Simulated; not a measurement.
**H₂S (triplet): one geometry, many settings at distance H1–H2 along a hydrogen transfer = 0.936 Å**

Aim: run H₂S (triplet) at one geometry under a spread of methods and options, and see what each costs and gives.

Program: an electronic-structure code, Gaussian basis. Level of theory: the settings change from run to run. These are calculated values, not measurements.

5 further runs of the same task are left out: 4 that didn't finish, 1 set aside as unsound or not needed.

## 1. What is computed

The geometry derives from fragments relaxed apart (PBE0/def2-TZVP) and kept rigid, so it is no stationary point. A hydrogen atom is moved between rigid fragments.

3 atoms, charge 0, spin multiplicity 3.

Atoms are counted from 1 here; the program's logs count them from 0.

Bond lengths: H2–S3 1.456 Å.

Geometry (Å):

```xyz
3

H     0.0000    0.0000   -1.1093
H     0.0000    0.0000   -0.1733
S     0.0000    0.0000    1.2827
```

## 2. CCSD(T)/def2-SVPD

Contents of in.yaml:

```yaml
crystal:
  periodic: [false, false, false]
  atoms:
    - {symbol: H, position_ang: [0.000000, 0.000000, -1.109333]}
    - {symbol: H, position_ang: [0.000000, 0.000000, -0.173333]}
    - {symbol: S, position_ang: [0.000000, 0.000000, 1.282667]}
basis:
  gaussian: {orbitals: def2-SVPD, fitting: {mean_field: def2-universal-jkfit}}
magnetization: {spin_polarized: true, initial_magnetization: 2}
hamiltonian: {xc: {name: PBE}}
correlation: {method: ccsd_t, electrons: all}
scf: {omitted_lower_state_checks: [cluster_reference]}
```

The run is started by

```console
dft run in.yaml --threads 1 --pin off --events-out ev --progress --plain --max-ram 2393MiB
```

The program printed, cut to the lines that bear on the results:

```text
Functional definition: PBE
  name "PBE"
  cite "Perdew, Burke & Ernzerhof, Phys. Rev. Lett. 77, 3865 (1996) doi:10.1103/PhysRevLett.77.3865"
  parent pbe
[...]
164 factors; integrals over basis functions are off by at most 3.5e-1 eV
[...]
mean field -10856.04113182 eV, -398.9521531055 hartree, gradient 7.9e-7 eV, S^2 2.006086; 6 other end points of the search recorded, 0 dependent functions left out
reference -10842.03506267 eV, -398.4374395578 hartree; 10, 8 occupied and 33, 35 virtual orbitals, 164 factors
second order -4.07871021 eV of doubles, -0.23032250 eV of singles
cycle   1  -4.69147942 eV  change   -3.8e-1 eV  update   4.5e-2
[...]
cycle   9  -4.84338899 eV  change    8.0e-6 eV  update   1.2e-5
perturbative correction -0.12594793 eV, -0.0046285009 hartree
Total energy: -10847.00439958 eV, -398.6200593210 hartree
Checks for a lower state left out: cluster_reference
```

It took 2.9 s on 1 thread of Arm Neoverse V1, shared host.

From the report: ⟨S²⟩ of the determinant 2.006 (pure triplet: 2.00); correlation -4.9693 eV; T1 0.010; largest double amplitude 0.04. The orbitals are Kohn-Sham ones, so correlation energy and T1 don't compare with those on Hartree-Fock orbitals.

## 3. BCCD(T) on ROHF/STO-3G

Contents of in.yaml:

```yaml
crystal:
  periodic: [false, false, false]
  atoms:
    - {symbol: H, position_ang: [0.000000, 0.000000, -1.109333]}
    - {symbol: H, position_ang: [0.000000, 0.000000, -0.173333]}
    - {symbol: S, position_ang: [0.000000, 0.000000, 1.282667]}
basis:
  gaussian: {orbitals: STO-3G}
magnetization: {spin_polarized: false, initial_magnetization: 2}
correlation: {method: bccd_t, electrons: outside_noble_gas, diis_vectors: 1}
```

Same command.

The program printed, cut to the lines that bear on the results:

```text
Functional definition: HF
  name "HF"
  cite "Fock, Z. Phys. 61, 126 (1930) doi:10.1007/BF01340294"
  parent pbe
[...]
115 factors; integrals over basis functions are off by at most 3.1e-5 eV
[...]
mean field -10725.89406453 eV, -394.1693365994 hartree, gradient 3.0e-6 eV, S^2 2.000000; 9 other end points of the search recorded, 0 dependent functions left out
determinant -10725.89406453 eV, -394.1693365994 hartree, with singles and doubles -10726.85374933 eV, -394.2046043651 hartree
determinant -10724.96303703 eV, -394.1351219699 hartree, with singles and doubles -10725.61515526 eV, -394.1590868729 hartree
5 core orbitals not correlated: weight in the atoms' cores, before any rotation towards them, 1.000 or more for the frozen orbitals, at most 0.000 for the correlated occupied ones
reference -10725.89406453 eV, -394.1693365994 hartree; 5, 3 occupied and 1, 3 virtual orbitals, 115 factors
second order -0.48706583 eV of doubles, -0.13284104 eV of singles
cycle   1  -0.96327967 eV  change   -3.6e-3 eV  update   4.5e-3
[...]
cycle  10  -0.95934444 eV  change   -4.6e-6 eV  update   3.4e-6
perturbative correction -0.00089383 eV, -0.0000328476 hartree
Total energy: -10726.85430280 eV, -394.2046247050 hartree
```

Run time: 0.24 s. Hardware: 1 thread of Arm Neoverse V1, shared host.

From the report: correlation -0.9602 eV; largest double amplitude 0.11.

## 4. CCSD(T) on ROHF/STO-3G

Changes to in.yaml since step 3:

```diff
@@ -9,2 +9,2 @@
 magnetization: {spin_polarized: false, initial_magnetization: 2}
-correlation: {method: bccd_t, electrons: outside_noble_gas, diis_vectors: 1}
+correlation: {method: ccsd_t, electrons: valence}
```

The command is unchanged.

The program printed, cut to the lines that bear on the results:

```text
Functional definition: HF
  name "HF"
  cite "Fock, Z. Phys. 61, 126 (1930) doi:10.1007/BF01340294"
  parent pbe
[...]
115 factors; integrals over basis functions are off by at most 3.1e-5 eV
[...]
mean field -10725.89406453 eV, -394.1693365994 hartree, gradient 3.0e-6 eV, S^2 2.000000; 9 other end points of the search recorded, 0 dependent functions left out
determinant -10725.89406453 eV, -394.1693365994 hartree, with singles and doubles -10726.85374933 eV, -394.2046043651 hartree
determinant -10724.96303703 eV, -394.1351219699 hartree, with singles and doubles -10725.61515526 eV, -394.1590868729 hartree
5 core orbitals not correlated: weight in the atoms' cores, before any rotation towards them, 1.000 or more for the frozen orbitals, at most 0.000 for the correlated occupied ones
reference -10725.89406453 eV, -394.1693365994 hartree; 5, 3 occupied and 1, 3 virtual orbitals, 115 factors
second order -0.48706583 eV of doubles, -0.13284104 eV of singles
cycle   1  -0.95965946 eV  change    2.5e-5 eV  update   8.0e-5
[...]
cycle   3  -0.95962038 eV  change    2.5e-6 eV  update   5.4e-6
perturbative correction -0.00072134 eV, -0.0000265088 hartree
Total energy: -10726.85440626 eV, -394.2046285068 hartree
```

It took 0.24 s on 1 thread of Arm Neoverse V1, shared host.

From the report: correlation -0.9603 eV; T1 0.022; largest double amplitude 0.11.

## 5. CISDTQ/STO-3G

Changes to in.yaml since step 4:

```diff
@@ -9,2 +9,3 @@
 magnetization: {spin_polarized: false, initial_magnetization: 2}
-correlation: {method: ccsd_t, electrons: valence}
+correlation: {active_space: {ras: {orbitals: [3, 2, 1], electrons: 8, max_holes: 4, max_particles: 4}, fixed_orbitals: true}}
+scf: {lower_state_search: off}
```

Launched as before.

The program printed:

```text
Functional definition: HF
  name "HF"
  cite "Fock, Z. Phys. 61, 126 (1930) doi:10.1007/BF01340294"
  parent pbe
  exchange = exact_x
  correlation = 0
these checks for a lower state are left out or cut short: stability, starts, cluster_reference, orbital_swaps, neighbouring_geometries, increment
115 factors; integrals over basis functions are off by at most 3.1e-5 eV
mean field evaluation 1: about -10725.7101 eV, gradient 5.1e0 eV
mean field evaluation 2: about -10725.7248 eV, gradient 5.1e0 eV
mean field evaluation 4: about -10725.8882 eV, gradient 3.6e-1 eV
mean field evaluation 8: about -10725.8941 eV, gradient 3.1e-4 eV
mean field -10725.89406453 eV, -394.1693365994 hartree, gradient 3.0e-6 eV, S^2 2.000000; 0 other end points of the search recorded, 0 dependent functions left out
reference -10725.89406453 eV, -394.1693365994 hartree; 10, 8 occupied and 1, 3 virtual orbitals, 115 factors
state -10726.85479235 eV, -394.2046426955 hartree
Total energy: -10726.85479235 eV, -394.2046426955 hartree
Checks for a lower state left out: stability, starts, cluster_reference, orbital_swaps, neighbouring_geometries, increment
```

It took 0.06 s on 1 thread of Arm Neoverse V1, shared host.

From the report: 56 determinants.

## 6. CASSCF(2,8)/6-31++G**

Contents of in.yaml:

```yaml
crystal:
  periodic: [false, false, false]
  atoms:
    - {symbol: H, position_ang: [0.000000, 0.000000, -1.109333]}
    - {symbol: H, position_ang: [0.000000, 0.000000, -0.173333]}
    - {symbol: S, position_ang: [0.000000, 0.000000, 1.282667]}
basis:
  gaussian: {orbitals: "6-31++G**"}
magnetization: {spin_polarized: false, initial_magnetization: 2}
correlation: {active_space: {window: {electrons: 2, orbitals: 8}, states: [{multiplicity: 3, weights: [0.5, 0.5, 1]}]}}
output: {forces: true}
```

Same command.

The program printed, cut to the lines that bear on the results:

```text
Functional definition: HF
  name "HF"
  cite "Fock, Z. Phys. 61, 126 (1930) doi:10.1007/BF01340294"
  parent pbe
[...]
517 factors; integrals over basis functions are off by at most 2.5e-7 eV
[...]
mean field -10844.84156457 eV, -398.5405766004 hartree, gradient 2.4e-6 eV, S^2 2.000000; 6 other end points of the search recorded, 0 dependent functions left out
reference -10844.84156457 eV, -398.5405766004 hartree; 10, 8 occupied and 25, 27 virtual orbitals, 517 factors
state -10844.69573423 eV, -398.5352174342 hartree
state -10837.49816518 eV, -398.2707116503 hartree
state -10836.95329007 eV, -398.2506878594 hartree
[...]
Total energy: -10839.02511989 eV, -398.3268262008 hartree
Atom 0 at     0.000000     0.000000    -1.109333 Å, force    -0.000000     0.000000     1.978755 eV/Å
Atom 1 at     0.000000     0.000000    -0.173333 Å, force     0.000000    -0.000000    -3.404343 eV/Å
Atom 2 at     0.000000     0.000000     1.282667 Å, force    -0.000000     0.000000     1.425588 eV/Å
Dipole moment:     0.000000     0.000000    -0.265191 e Å
```

Wall time 3.7 s (1 thread of Arm Neoverse V1, shared host).

From the report: 64 determinants; active occupations (of the averaged states) 1.00, 0.50, 0.25, 0.25, 0.00, 0.00, 0.00, 0.00.

## 7. FCI/STO-3G

Contents of in.yaml:

```yaml
crystal:
  periodic: [false, false, false]
  atoms:
    - {symbol: H, position_ang: [0.000000, 0.000000, -1.109333]}
    - {symbol: H, position_ang: [0.000000, 0.000000, -0.173333]}
    - {symbol: S, position_ang: [0.000000, 0.000000, 1.282667]}
basis:
  gaussian: {orbitals: STO-3G}
magnetization: {spin_polarized: false, initial_magnetization: 2}
correlation: {method: fci, electrons: valence}
```

Launched as before.

The program printed, cut to the lines that bear on the results:

```text
Functional definition: HF
  name "HF"
  cite "Fock, Z. Phys. 61, 126 (1930) doi:10.1007/BF01340294"
  parent pbe
[...]
158 factors; integrals over basis functions are off by at most 7.5e-8 eV
[...]
mean field -10725.89407293 eV, -394.1693369080 hartree, gradient 3.2e-6 eV, S^2 2.000000; 9 other end points of the search recorded, 0 dependent functions left out
[...]
determinant -10725.89407293 eV, -394.1693369080 hartree, with singles and doubles -10726.85375096 eV, -394.2046044251 hartree
determinant -10724.96304420 eV, -394.1351222332 hartree, with singles and doubles -10725.61514208 eV, -394.1590863884 hartree
5 core orbitals not correlated: weight in the atoms' cores, before any rotation towards them, 1.000 or more for the frozen orbitals, at most 0.000 for the correlated occupied ones
reference -10725.89407293 eV, -394.1693369080 hartree; 5, 3 occupied and 1, 3 virtual orbitals, 158 factors
state -10726.85480120 eV, -394.2046430207 hartree
Total energy: -10726.85480120 eV, -394.2046430207 hartree
```

Wall time 0.18 s (1 thread of Arm Neoverse V1, shared host).

From the report: 56 determinants, symmetry B2.

## 8. CCSD/cc-pVTZ-DK

Contents of in.yaml:

```yaml
crystal:
  periodic: [false, false, false]
  atoms:
    - {symbol: H, position_ang: [0.000000, 0.000000, -1.109333]}
    - {symbol: H, position_ang: [0.000000, 0.000000, -0.173333]}
    - {symbol: S, position_ang: [0.000000, 0.000000, 1.282667]}
basis:
  gaussian: {orbitals: cc-pVTZ-DK, fitting: {mean_field: def2-universal-jkfit}}
magnetization: {spin_polarized: true, initial_magnetization: 2}
hamiltonian: {xc: {name: PBE}, pseudopotentials: {relativity: none}}
correlation: {method: ccsd, electrons: outside_noble_gas, diis_vectors: 1}
```

The command is unchanged.

The program printed, cut to the lines that bear on the results:

```text
Functional definition: PBE
  name "PBE"
  cite "Perdew, Burke & Ernzerhof, Phys. Rev. Lett. 77, 3865 (1996) doi:10.1103/PhysRevLett.77.3865"
  parent pbe
[...]
164 factors; integrals over basis functions are off by at most 1.1e0 eV
[...]
mean field -10852.39033856 eV, -398.8179889277 hartree, gradient 3.0e-6 eV, S^2 2.006854; 6 other end points of the search recorded, 0 dependent functions left out
5 core orbitals not correlated: weight in the atoms' cores, before any rotation towards them, 1.000 or more for the frozen orbitals, at most 0.000 for the correlated occupied ones
reference -10838.01018130 eV, -398.2895278957 hartree; 5, 3 occupied and 52, 54 virtual orbitals, 164 factors
second order -4.67820289 eV of doubles, -0.16754224 eV of singles
cycle   1  -5.29876575 eV  change   -4.5e-1 eV  update   4.8e-2
[...]
cycle  12  -5.47639480 eV  change   -5.7e-6 eV  update   7.2e-6
WARN: the results are in doubt because the basis set is contracted for relativity, which is off
Total energy: -10843.48657611 eV, -398.4907816927 hartree
In doubt: the basis set is contracted for relativity, which is off
```

Wall time 2.8 s (1 thread of Arm Neoverse V1, shared host).

From the report: ⟨S²⟩ of the determinant 2.007 (pure triplet: 2.00); correlation -5.4764 eV; T1 0.013; largest double amplitude 0.06. The orbitals are Kohn-Sham ones, so correlation energy and T1 don't compare with those on Hartree-Fock orbitals. Mind the lines of doubt at the end of the log.

## 9. CCSD on ROHF/cc-pVTZ

Contents of in.yaml:

```yaml
crystal:
  periodic: [false, false, false]
  atoms:
    - {symbol: H, position_ang: [0.000000, 0.000000, -1.109333]}
    - {symbol: H, position_ang: [0.000000, 0.000000, -0.173333]}
    - {symbol: S, position_ang: [0.000000, 0.000000, 1.282667]}
basis:
  gaussian: {orbitals: cc-pVTZ}
magnetization: {spin_polarized: false, initial_magnetization: 2}
correlation: {method: ccsd, electrons: outside_noble_gas}
scf: {omitted_lower_state_checks: [cluster_reference]}
output: {forces: true}
```

The command is unchanged.

The program printed, cut to the lines that bear on the results:

```text
Functional definition: HF
  name "HF"
  cite "Fock, Z. Phys. 61, 126 (1930) doi:10.1007/BF01340294"
  parent pbe
[...]
345 factors; integrals over basis functions are off by at most 1.3e-3 eV
[...]
mean field -10845.77626304 eV, -398.5749261356 hartree, gradient 1.5e-6 eV, S^2 2.000000; 5 other end points of the search recorded, 0 dependent functions left out
5 core orbitals not correlated: weight in the atoms' cores, before any rotation towards them, 1.000 or more for the frozen orbitals, at most 0.000 for the correlated occupied ones
reference -10845.77626304 eV, -398.5749261356 hartree; 5, 3 occupied and 52, 54 virtual orbitals, 345 factors
second order -4.68567073 eV of doubles, -0.19767492 eV of singles
cycle   1  -5.39522353 eV  change   -5.1e-1 eV  update   5.0e-2
[...]
cycle  11  -5.58096524 eV  change   -2.6e-7 eV  update   6.9e-7
[...]
Total energy: -10851.35722828 eV, -398.7800228252 hartree
Atom 0 at     0.000000     0.000000    -1.109333 Å, force    -0.000000    -0.000000     0.139368 eV/Å
Atom 1 at     0.000000     0.000000    -0.173333 Å, force    -0.000000     0.000000    -2.066213 eV/Å
Atom 2 at     0.000000     0.000000     1.282667 Å, force     0.000000     0.000000     1.926845 eV/Å
Dipole moment:     0.000000    -0.000000    -0.121936 e Å
Checks for a lower state left out: cluster_reference
```

Run time: 3.8 s. Hardware: 1 thread of Arm Neoverse V1, shared host.

From the report: correlation -5.5810 eV; T1 0.024; largest double amplitude 0.06.

## 10. All runs side by side

Where basis and cores are those of an earlier UCCSDT(Q)/cc-pVTZ run (-10851.5891 eV), and the state is the same kind, the miss against it is given. † marks a result that the program doubts.

| level | correlated | functions | energy (eV) | from UCCSDT(Q) (meV) | time |
| --- | --- | --- | --- | --- | --- |
| CCSD(T)/def2-SVPD (on PBE orbitals) | all | 43 | -10847.0044 |  | 2.9 s |
| BCCD(T) on ROHF/STO-3G | outside noble gas | 11 | -10726.8543 |  | 0.24 s |
| CCSD(T) on ROHF/STO-3G | valence | 11 | -10726.8544 |  | 0.24 s |
| CISDTQ/STO-3G | outside noble gas | 11 | -10726.8548 |  | 0.06 s |
| CASSCF(2,8)/6-31++G** (mean of several states) |  | 35 | -10839.0251 |  | 3.7 s |
| FCI/STO-3G | valence | 11 | -10726.8548 |  | 0.18 s |
| CCSD/cc-pVTZ-DK (on PBE orbitals) † | outside noble gas | 62 | -10843.4866 |  | 2.8 s |
| CCSD on ROHF/cc-pVTZ | outside noble gas | 62 | -10851.3572 | 231.8 | 3.8 s |

## 11. What came out

```
quantity                        value
    runs                            8
quickest        CISDTQ/STO-3G, 0.06 s
 slowest  CCSD on ROHF/cc-pVTZ, 3.8 s
```

Total energies in different bases, with other cores or another treatment of relativity can't be set against each other. CCSD on ROHF/cc-pVTZ took 64 times as long as CISDTQ/STO-3G; the jobs differ in more than the method.
